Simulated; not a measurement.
**Al2F (quartet): wB97M-V, B2PLYP, RPA-PBE over vertical spin and charge gaps and displaced geometries, cc-pVDZ**

How well do these functionals follow the top wave-function level for Al2F (quartet) over vertical spin and charge gaps and displaced geometries?

The runs use an electronic-structure code, Gaussian basis; cc-pVDZ, all electrons in the functionals, frozen cores in the correlation of double hybrids and RPA.

Plan: wB97M-V, B2PLYP, RPA-PBE, at charge 0, quartet; charge 0, doublet; charge 0, sextet; charge 1, triplet; charge 1, quintet; displaced geometry v1; displaced geometry v2.

32 further runs of the same task are left out: 11 for a known fault of the program, 9 that didn't finish, 12 set aside as unsound or not needed.

### 1 What is computed

The geometry is a PBE0/def2-TZVP stationary point (not a proven minimum).

3 atoms, charge 0, spin multiplicity 4.

Atoms are counted from 1 here; the program's logs count them from 0.

Bond lengths: Al1–Al2 2.338 Å, Al2–F3 1.647 Å. Angles: Al1–Al2–F3 180.0°.

No dispersion term is added; wB97M-V holds VV10 nonlocal correlation.

The geometry shown and the zero of energy belong to the point charge 0, quartet. The yardstick, UCCSDT(Q), and other wave-function levels (R restricted, U unrestricted, valence and pair active spaces) come from earlier runs.

### 2 wB97M-V, charge 0, quartet

Contents of in.yaml:

```yaml
crystal:
  periodic: [false, false, false]
  atoms:
    - {symbol: Al, position_ang: [0.000000, 0.000000, 2.107800]}
    - {symbol: Al, position_ang: [0.000000, 0.000000, -0.230400]}
    - {symbol: F, position_ang: [0.000000, 0.000000, -1.877400]}
basis:
  gaussian: {orbitals: cc-pVDZ}
magnetization: {spin_polarized: true, initial_magnetization: 3}
hamiltonian: {xc: {name: wB97M-V}}
output: {forces: true, orbitals: {seedname: orbitals}}
```

On the command line:

```bash
$ dft run in.yaml --threads 1 --pin off --events-out ev --progress --plain --max-ram 2393MiB
```

Log, cut to the lines that bear on the results:

```text
Functional definition: wB97M-V
  name "wB97M-V"
  cite "Mardirossian & Head-Gordon, J. Chem. Phys. 144, 214110 (2016) doi:10.1063/1.4952647"
  cite "Becke, J. Chem. Phys. 107, 8554 (1997) doi:10.1063/1.475007"
  cite "Vydrov & Van Voorhis, J. Chem. Phys. 133, 244103 (2010) doi:10.1063/1.3521275"
  # Of w^i u^j: cxij and so on, Table III.
[...]
  gx(w, u) = 1 - cx + cx01*u + cx10*w
  gss(w, u) = css00 + css04*u^4 + css10*w + css20*w^2 + css43*w^4*u^3
  gos(w, u) = cos00 + cos10*w + (cos20 + cos21*u)*w^2 + (cos60 + cos61*u)*w^6
[...]
      + integral(e_c_pw_mod_opposite_spin*gos(b97_w_opposite, b97_u_opposite)) + vv10(b, c)
491 factors; integrals over basis functions are off by at most 9.2e-4 eV
153 factors; integrals over basis functions are off by at most 1.9e-5 eV
[...]
mean field -15907.97432211 eV, -584.6072735252 hartree, gradient 8.6e-6 eV, S^2 3.753242; 0 other end points of the search recorded, 0 dependent functions left out
[...]
reference -15907.97435845 eV, -584.6072748609 hartree; 19, 16 occupied and 31, 34 virtual orbitals, 491 factors
Total energy: -15907.97435845 eV, -584.6072748609 hartree
Atom 0 at     0.000000     0.000000     2.107800 Å, force    -0.000000     0.000000     0.010988 eV/Å
Atom 1 at     0.000000     0.000000    -0.230400 Å, force     0.000000    -0.000000     1.399420 eV/Å
Atom 2 at     0.000000     0.000000    -1.877400 Å, force     0.000000    -0.000000    -1.410409 eV/Å
Dipole moment:    -0.000000     0.000000     0.282772 e Å
```

Wall time 17 s (1 thread of Intel Xeon at 2.50GHz, shared host).

From the report: ⟨S²⟩ of the determinant 3.753 (pure quartet: 3.75).

### 3 wB97M-V, charge 0, doublet

Changes to in.yaml since step 2:

```diff
@@ -8,3 +8,3 @@
   gaussian: {orbitals: cc-pVDZ}
-magnetization: {spin_polarized: true, initial_magnetization: 3}
+magnetization: {spin_polarized: true, initial_magnetization: 1}
 hamiltonian: {xc: {name: wB97M-V}}
```

Launched as before.

Log, cut to the lines that bear on the results:

```text
Functional definition: wB97M-V
  name "wB97M-V"
  cite "Mardirossian & Head-Gordon, J. Chem. Phys. 144, 214110 (2016) doi:10.1063/1.4952647"
  cite "Becke, J. Chem. Phys. 107, 8554 (1997) doi:10.1063/1.475007"
  cite "Vydrov & Van Voorhis, J. Chem. Phys. 133, 244103 (2010) doi:10.1063/1.3521275"
  # Of w^i u^j: cxij and so on, Table III.
[...]
  gx(w, u) = 1 - cx + cx01*u + cx10*w
  gss(w, u) = css00 + css04*u^4 + css10*w + css20*w^2 + css43*w^4*u^3
  gos(w, u) = cos00 + cos10*w + (cos20 + cos21*u)*w^2 + (cos60 + cos61*u)*w^6
[...]
      + integral(e_c_pw_mod_opposite_spin*gos(b97_w_opposite, b97_u_opposite)) + vv10(b, c)
491 factors; integrals over basis functions are off by at most 9.2e-4 eV
153 factors; integrals over basis functions are off by at most 1.9e-5 eV
[...]
mean field -15908.96799755 eV, -584.6437904240 hartree, gradient 5.7e-5 eV, S^2 0.750808; 1 other end points of the search recorded, 0 dependent functions left out
[...]
reference -15908.96803598 eV, -584.6437918366 hartree; 18, 17 occupied and 32, 33 virtual orbitals, 491 factors
Total energy: -15908.96803598 eV, -584.6437918366 hartree
Atom 0 at     0.000000     0.000000     2.107800 Å, force    -0.000000     0.000000     2.841408 eV/Å
Atom 1 at     0.000000     0.000000    -0.230400 Å, force     0.000000    -0.000000    -1.166025 eV/Å
Atom 2 at     0.000000     0.000000    -1.877400 Å, force     0.000000    -0.000000    -1.675383 eV/Å
Dipole moment:     0.000000     0.000000     0.101272 e Å
```

It took 20 s on 1 thread of Intel Xeon at 2.50GHz, shared host.

From the report: ⟨S²⟩ of the determinant 0.751 (pure doublet: 0.75).

From charge 0, quartet: -95.9 kJ/mol.

### 4 wB97M-V, charge 0, sextet

Changes to in.yaml since step 3:

```diff
@@ -8,3 +8,3 @@
   gaussian: {orbitals: cc-pVDZ}
-magnetization: {spin_polarized: true, initial_magnetization: 1}
+magnetization: {spin_polarized: true, initial_magnetization: 5}
 hamiltonian: {xc: {name: wB97M-V}}
```

Same command.

Log, cut to the lines that bear on the results:

```text
Functional definition: wB97M-V
  name "wB97M-V"
  cite "Mardirossian & Head-Gordon, J. Chem. Phys. 144, 214110 (2016) doi:10.1063/1.4952647"
  cite "Becke, J. Chem. Phys. 107, 8554 (1997) doi:10.1063/1.475007"
  cite "Vydrov & Van Voorhis, J. Chem. Phys. 133, 244103 (2010) doi:10.1063/1.3521275"
  # Of w^i u^j: cxij and so on, Table III.
[...]
  gx(w, u) = 1 - cx + cx01*u + cx10*w
  gss(w, u) = css00 + css04*u^4 + css10*w + css20*w^2 + css43*w^4*u^3
  gos(w, u) = cos00 + cos10*w + (cos20 + cos21*u)*w^2 + (cos60 + cos61*u)*w^6
[...]
      + integral(e_c_pw_mod_opposite_spin*gos(b97_w_opposite, b97_u_opposite)) + vv10(b, c)
493 factors; integrals over basis functions are off by at most 9.2e-4 eV
153 factors; integrals over basis functions are off by at most 1.9e-5 eV
[...]
mean field -15901.29223153 eV, -584.3617112256 hartree, gradient 4.4e-5 eV, S^2 8.750739; 3 other end points of the search recorded, 0 dependent functions left out
[...]
reference -15901.29229618 eV, -584.3617136016 hartree; 20, 15 occupied and 30, 35 virtual orbitals, 493 factors
Total energy: -15901.29229618 eV, -584.3617136016 hartree
Atom 0 at     0.000000     0.000000     2.107800 Å, force    -0.000000     0.000000     3.341229 eV/Å
Atom 1 at     0.000000     0.000000    -0.230400 Å, force     0.000000    -0.000000    -1.032137 eV/Å
Atom 2 at     0.000000     0.000000    -1.877400 Å, force     0.000000    -0.000000    -2.309092 eV/Å
Dipole moment:    -0.000000     0.000000     0.543842 e Å
```

Run time: 27 s. Hardware: 1 thread of Intel Xeon at 2.50GHz, shared host.

From the report: ⟨S²⟩ of the determinant 8.751 (pure sextet: 8.75).

From charge 0, quartet: +644.7 kJ/mol.

### 5 wB97M-V, charge 1, triplet

Changes to in.yaml since step 4:

```diff
@@ -8,4 +8,5 @@
   gaussian: {orbitals: cc-pVDZ}
-magnetization: {spin_polarized: true, initial_magnetization: 5}
+total_charge: 1
+magnetization: {spin_polarized: true, initial_magnetization: 2}
 hamiltonian: {xc: {name: wB97M-V}}
-output: {forces: true, orbitals: {seedname: orbitals}}
+output: {orbitals: {seedname: orbitals}}
```

The command is unchanged.

Log, cut to the lines that bear on the results:

```text
Functional definition: wB97M-V
  name "wB97M-V"
  cite "Mardirossian & Head-Gordon, J. Chem. Phys. 144, 214110 (2016) doi:10.1063/1.4952647"
  cite "Becke, J. Chem. Phys. 107, 8554 (1997) doi:10.1063/1.475007"
  cite "Vydrov & Van Voorhis, J. Chem. Phys. 133, 244103 (2010) doi:10.1063/1.3521275"
  # Of w^i u^j: cxij and so on, Table III.
[...]
  gx(w, u) = 1 - cx + cx01*u + cx10*w
  gss(w, u) = css00 + css04*u^4 + css10*w + css20*w^2 + css43*w^4*u^3
  gos(w, u) = cos00 + cos10*w + (cos20 + cos21*u)*w^2 + (cos60 + cos61*u)*w^6
[...]
      + integral(e_c_pw_mod_opposite_spin*gos(b97_w_opposite, b97_u_opposite)) + vv10(b, c)
491 factors; integrals over basis functions are off by at most 9.2e-4 eV
153 factors; integrals over basis functions are off by at most 1.9e-5 eV
[...]
mean field -15901.06637187 eV, -584.3534110364 hartree, gradient 3.5e-5 eV, S^2 2.002872; 0 other end points of the search recorded, 0 dependent functions left out
reference -15901.06641320 eV, -584.3534125553 hartree; 18, 16 occupied and 32, 34 virtual orbitals, 491 factors
Total energy: -15901.06641320 eV, -584.3534125553 hartree
```

Wall time 18 s (1 thread of Intel Xeon at 2.50GHz, shared host).

From the report: ⟨S²⟩ of the determinant 2.003 (pure triplet: 2.00).

From charge 0, quartet: +666.5 kJ/mol.

### 6 wB97M-V, charge 1, quintet

Changes to in.yaml since step 5:

```diff
@@ -9,4 +9,4 @@
 total_charge: 1
-magnetization: {spin_polarized: true, initial_magnetization: 2}
+magnetization: {spin_polarized: true, initial_magnetization: 4}
 hamiltonian: {xc: {name: wB97M-V}}
-output: {orbitals: {seedname: orbitals}}
+output: {forces: true, orbitals: {seedname: orbitals}}
```

Launched as before.

Log, cut to the lines that bear on the results:

```text
Functional definition: wB97M-V
  name "wB97M-V"
  cite "Mardirossian & Head-Gordon, J. Chem. Phys. 144, 214110 (2016) doi:10.1063/1.4952647"
  cite "Becke, J. Chem. Phys. 107, 8554 (1997) doi:10.1063/1.475007"
  cite "Vydrov & Van Voorhis, J. Chem. Phys. 133, 244103 (2010) doi:10.1063/1.3521275"
  # Of w^i u^j: cxij and so on, Table III.
[...]
  gx(w, u) = 1 - cx + cx01*u + cx10*w
  gss(w, u) = css00 + css04*u^4 + css10*w + css20*w^2 + css43*w^4*u^3
  gos(w, u) = cos00 + cos10*w + (cos20 + cos21*u)*w^2 + (cos60 + cos61*u)*w^6
[...]
      + integral(e_c_pw_mod_opposite_spin*gos(b97_w_opposite, b97_u_opposite)) + vv10(b, c)
491 factors; integrals over basis functions are off by at most 9.2e-4 eV
153 factors; integrals over basis functions are off by at most 1.9e-5 eV
[...]
mean field -15895.94870150 eV, -584.1653401192 hartree, gradient 3.1e-5 eV, S^2 6.001102; 0 other end points of the search recorded, 0 dependent functions left out
[...]
reference -15895.94874235 eV, -584.1653416203 hartree; 19, 15 occupied and 31, 35 virtual orbitals, 491 factors
Total energy: -15895.94874235 eV, -584.1653416203 hartree
Atom 0 at     0.000000     0.000000     2.107800 Å, force    -0.000000     0.000000     2.134882 eV/Å
Atom 1 at     0.000000     0.000000    -0.230400 Å, force     0.000000    -0.000000    -1.341346 eV/Å
Atom 2 at     0.000000     0.000000    -1.877400 Å, force     0.000000    -0.000000    -0.793537 eV/Å
Dipole moment:    -0.000000     0.000000     1.140273 e Å
```

Wall time 17 s (1 thread of Intel Xeon at 2.50GHz, shared host).

From the report: ⟨S²⟩ of the determinant 6.001 (pure quintet: 6.00).

From charge 0, quartet: +1160.3 kJ/mol.

### 7 wB97M-V, displaced geometry v1

Contents of in.yaml:

```yaml
crystal:
  periodic: [false, false, false]
  atoms:
    - {symbol: Al, position_ang: [-0.015433, -0.009008, 2.129440]}
    - {symbol: Al, position_ang: [-0.016266, -0.025151, -0.219913]}
    - {symbol: F, position_ang: [0.031698, 0.034159, -1.909527]}
basis:
  gaussian: {orbitals: cc-pVDZ}
magnetization: {spin_polarized: true, initial_magnetization: 3}
hamiltonian: {xc: {name: wB97M-V}}
output: {forces: true, orbitals: {seedname: orbitals}}
```

Launched as before.

Log, cut to the lines that bear on the results:

```text
Functional definition: wB97M-V
  name "wB97M-V"
  cite "Mardirossian & Head-Gordon, J. Chem. Phys. 144, 214110 (2016) doi:10.1063/1.4952647"
  cite "Becke, J. Chem. Phys. 107, 8554 (1997) doi:10.1063/1.475007"
  cite "Vydrov & Van Voorhis, J. Chem. Phys. 133, 244103 (2010) doi:10.1063/1.3521275"
  # Of w^i u^j: cxij and so on, Table III.
[...]
  gx(w, u) = 1 - cx + cx01*u + cx10*w
  gss(w, u) = css00 + css04*u^4 + css10*w + css20*w^2 + css43*w^4*u^3
  gos(w, u) = cos00 + cos10*w + (cos20 + cos21*u)*w^2 + (cos60 + cos61*u)*w^6
[...]
      + integral(e_c_pw_mod_opposite_spin*gos(b97_w_opposite, b97_u_opposite)) + vv10(b, c)
493 factors; integrals over basis functions are off by at most 9.1e-4 eV
153 factors; integrals over basis functions are off by at most 2.0e-5 eV
[...]
mean field -15908.00295456 eV, -584.6083257484 hartree, gradient 8.6e-5 eV, S^2 3.753457; 0 other end points of the search recorded, 0 dependent functions left out
[...]
reference -15908.00299097 eV, -584.6083270864 hartree; 19, 16 occupied and 31, 34 virtual orbitals, 493 factors
Total energy: -15908.00299097 eV, -584.6083270864 hartree
Atom 0 at    -0.015433    -0.009008     2.129440 Å, force    -0.012258    -0.018614    -0.112244 eV/Å
Atom 1 at    -0.016266    -0.025151    -0.219913 Å, force     0.028754     0.042814     0.129594 eV/Å
Atom 2 at     0.031698     0.034159    -1.909527 Å, force    -0.016496    -0.024201    -0.017350 eV/Å
Dipole moment:    -0.010772    -0.013637     0.329639 e Å
```

It took 18 s on 1 thread of Intel Xeon at 2.50GHz, shared host.

From the report: ⟨S²⟩ of the determinant 3.753 (pure quartet: 3.75).

From charge 0, quartet: -2.8 kJ/mol.

### 8 wB97M-V, displaced geometry v2

Contents of in.yaml:

```yaml
crystal:
  periodic: [false, false, false]
  atoms:
    - {symbol: Al, position_ang: [0.084376, 0.005225, 2.102798]}
    - {symbol: Al, position_ang: [-0.080498, 0.013599, -0.223809]}
    - {symbol: F, position_ang: [-0.003878, -0.018825, -1.878989]}
basis:
  gaussian: {orbitals: cc-pVDZ}
magnetization: {spin_polarized: true, initial_magnetization: 3}
hamiltonian: {xc: {name: wB97M-V}}
output: {forces: true, orbitals: {seedname: orbitals}}
```

Launched as before.

Log, cut to the lines that bear on the results:

```text
Functional definition: wB97M-V
  name "wB97M-V"
  cite "Mardirossian & Head-Gordon, J. Chem. Phys. 144, 214110 (2016) doi:10.1063/1.4952647"
  cite "Becke, J. Chem. Phys. 107, 8554 (1997) doi:10.1063/1.475007"
  cite "Vydrov & Van Voorhis, J. Chem. Phys. 133, 244103 (2010) doi:10.1063/1.3521275"
  # Of w^i u^j: cxij and so on, Table III.
[...]
  gx(w, u) = 1 - cx + cx01*u + cx10*w
  gss(w, u) = css00 + css04*u^4 + css10*w + css20*w^2 + css43*w^4*u^3
  gos(w, u) = cos00 + cos10*w + (cos20 + cos21*u)*w^2 + (cos60 + cos61*u)*w^6
[...]
      + integral(e_c_pw_mod_opposite_spin*gos(b97_w_opposite, b97_u_opposite)) + vv10(b, c)
491 factors; integrals over basis functions are off by at most 9.1e-4 eV
153 factors; integrals over basis functions are off by at most 2.0e-5 eV
[...]
mean field -15907.97936130 eV, -584.6074587122 hartree, gradient 5.2e-5 eV, S^2 3.753305; 0 other end points of the search recorded, 0 dependent functions left out
[...]
reference -15907.97939771 eV, -584.6074600503 hartree; 19, 16 occupied and 31, 34 virtual orbitals, 491 factors
Total energy: -15907.97939771 eV, -584.6074600503 hartree
Atom 0 at     0.084376     0.005225     2.102798 Å, force    -0.046311     0.010042     0.083997 eV/Å
Atom 1 at    -0.080498     0.013599    -0.223809 Å, force     0.070320    -0.003655     0.984307 eV/Å
Atom 2 at    -0.003878    -0.018825    -1.878989 Å, force    -0.024010    -0.006387    -1.068304 eV/Å
Dipole moment:    -0.021462     0.007318     0.294425 e Å
```

It took 20 s on 1 thread of Intel Xeon at 2.50GHz, shared host.

From the report: ⟨S²⟩ of the determinant 3.753 (pure quartet: 3.75).

From charge 0, quartet: -0.5 kJ/mol.

### 9 B2PLYP, charge 0, quartet

Contents of in.yaml:

```yaml
crystal:
  periodic: [false, false, false]
  atoms:
    - {symbol: Al, position_ang: [0.000000, 0.000000, 2.107800]}
    - {symbol: Al, position_ang: [0.000000, 0.000000, -0.230400]}
    - {symbol: F, position_ang: [0.000000, 0.000000, -1.877400]}
basis:
  gaussian: {orbitals: cc-pVDZ}
magnetization: {spin_polarized: true, initial_magnetization: 3}
hamiltonian: {xc: {name: B2PLYP}}
correlation: {electrons: outside_noble_gas}
```

Launched as before.

Log, cut to the lines that bear on the results:

```text
Functional definition: B2PLYP
  name "B2PLYP"
  cite "Grimme, J. Chem. Phys. 124, 034108 (2006) doi:10.1063/1.2148954"
  cite "Becke, Phys. Rev. A 38, 3098 (1988) doi:10.1103/PhysRevA.38.3098"
  cite "Lee, Yang & Parr, Phys. Rev. B 37, 785 (1988) doi:10.1103/PhysRevB.37.785"
[...]
491 factors; integrals over basis functions are off by at most 9.2e-4 eV
[...]
mean field -15898.74955601 eV, -584.2682696238 hartree, gradient 4.5e-6 eV, S^2 3.756561; 0 other end points of the search recorded, 0 dependent functions left out
11 core orbitals not correlated: weight in the atoms' cores, before any rotation towards them, 1.000 or more for the frozen orbitals, at most 0.000 for the correlated occupied ones
reference -15898.74967963 eV, -584.2682741670 hartree; 8, 5 occupied and 31, 34 virtual orbitals, 491 factors
second order -8.95714705 eV of doubles, -0.00000000 eV of singles
Total energy: -15901.16810934 eV, -584.3571498193 hartree
```

It took 5.5 s on 1 thread of Intel Xeon at 2.50GHz, shared host.

From the report: ⟨S²⟩ of the determinant 3.757 (pure quartet: 3.75).

### 10 B2PLYP, charge 0, doublet

Changes to in.yaml since step 9:

```diff
@@ -8,3 +8,3 @@
   gaussian: {orbitals: cc-pVDZ}
-magnetization: {spin_polarized: true, initial_magnetization: 3}
+magnetization: {spin_polarized: true, initial_magnetization: 1}
 hamiltonian: {xc: {name: B2PLYP}}
```

Launched as before.

Log, cut to the lines that bear on the results:

```text
Functional definition: B2PLYP
  name "B2PLYP"
  cite "Grimme, J. Chem. Phys. 124, 034108 (2006) doi:10.1063/1.2148954"
  cite "Becke, Phys. Rev. A 38, 3098 (1988) doi:10.1103/PhysRevA.38.3098"
  cite "Lee, Yang & Parr, Phys. Rev. B 37, 785 (1988) doi:10.1103/PhysRevB.37.785"
[...]
491 factors; integrals over basis functions are off by at most 9.2e-4 eV
[...]
mean field -15899.41925961 eV, -584.2928807773 hartree, gradient 4.9e-6 eV, S^2 0.758271; 2 other end points of the search recorded, 0 dependent functions left out
11 core orbitals not correlated: weight in the atoms' cores, before any rotation towards them, 1.000 or more for the frozen orbitals, at most 0.000 for the correlated occupied ones
reference -15899.41938668 eV, -584.2928854470 hartree; 7, 6 occupied and 32, 33 virtual orbitals, 491 factors
second order -9.36045243 eV of doubles, -0.00000000 eV of singles
Total energy: -15901.94670884 eV, -584.3857628231 hartree
```

It took 12 s on 1 thread of Intel Xeon at 2.50GHz, shared host.

From the report: ⟨S²⟩ of the determinant 0.758 (pure doublet: 0.75).

From charge 0, quartet: -75.1 kJ/mol.

### 11 B2PLYP, charge 0, sextet

Changes to in.yaml since step 10:

```diff
@@ -8,3 +8,3 @@
   gaussian: {orbitals: cc-pVDZ}
-magnetization: {spin_polarized: true, initial_magnetization: 1}
+magnetization: {spin_polarized: true, initial_magnetization: 5}
 hamiltonian: {xc: {name: B2PLYP}}
```

The command is unchanged.

Log, cut to the lines that bear on the results:

```text
Functional definition: B2PLYP
  name "B2PLYP"
  cite "Grimme, J. Chem. Phys. 124, 034108 (2006) doi:10.1063/1.2148954"
  cite "Becke, Phys. Rev. A 38, 3098 (1988) doi:10.1103/PhysRevA.38.3098"
  cite "Lee, Yang & Parr, Phys. Rev. B 37, 785 (1988) doi:10.1103/PhysRevB.37.785"
[...]
493 factors; integrals over basis functions are off by at most 9.2e-4 eV
[...]
mean field -15892.49074007 eV, -584.0382623805 hartree, gradient 3.7e-6 eV, S^2 8.751468; 2 other end points of the search recorded, 0 dependent functions left out
11 core orbitals not correlated: weight in the atoms' cores, before any rotation towards them, 1.000 or more for the frozen orbitals, at most 0.000 for the correlated occupied ones
reference -15892.49086018 eV, -584.0382667943 hartree; 9, 4 occupied and 30, 35 virtual orbitals, 493 factors
second order -8.01708905 eV of doubles, -0.00000000 eV of singles
Total energy: -15894.65547422 eV, -584.1178148932 hartree
```

Wall time 6 s (1 thread of Intel Xeon at 2.50GHz, shared host).

From the report: ⟨S²⟩ of the determinant 8.751 (pure sextet: 8.75).

From charge 0, quartet: +628.4 kJ/mol.

### 12 B2PLYP, charge 1, triplet

Changes to in.yaml since step 11:

```diff
@@ -8,3 +8,4 @@
   gaussian: {orbitals: cc-pVDZ}
-magnetization: {spin_polarized: true, initial_magnetization: 5}
+total_charge: 1
+magnetization: {spin_polarized: true, initial_magnetization: 2}
 hamiltonian: {xc: {name: B2PLYP}}
```

Same command.

Log, cut to the lines that bear on the results:

```text
Functional definition: B2PLYP
  name "B2PLYP"
  cite "Grimme, J. Chem. Phys. 124, 034108 (2006) doi:10.1063/1.2148954"
  cite "Becke, Phys. Rev. A 38, 3098 (1988) doi:10.1103/PhysRevA.38.3098"
  cite "Lee, Yang & Parr, Phys. Rev. B 37, 785 (1988) doi:10.1103/PhysRevB.37.785"
[...]
491 factors; integrals over basis functions are off by at most 9.2e-4 eV
[...]
mean field -15891.93863124 eV, -584.0179727552 hartree, gradient 5.8e-6 eV, S^2 2.007514; 0 other end points of the search recorded, 0 dependent functions left out
11 core orbitals not correlated: weight in the atoms' cores, before any rotation towards them, 1.000 or more for the frozen orbitals, at most 0.000 for the correlated occupied ones
reference -15891.93876124 eV, -584.0179775327 hartree; 7, 5 occupied and 32, 34 virtual orbitals, 491 factors
second order -8.47497007 eV of doubles, -0.00000000 eV of singles
Total energy: -15894.22700316 eV, -584.1020688722 hartree
```

Run time: 7.5 s. Hardware: 1 thread of Intel Xeon at 2.50GHz, shared host.

From the report: ⟨S²⟩ of the determinant 2.008 (pure triplet: 2.00).

From charge 0, quartet: +669.7 kJ/mol.

(Part 1 of 2 ends here.)
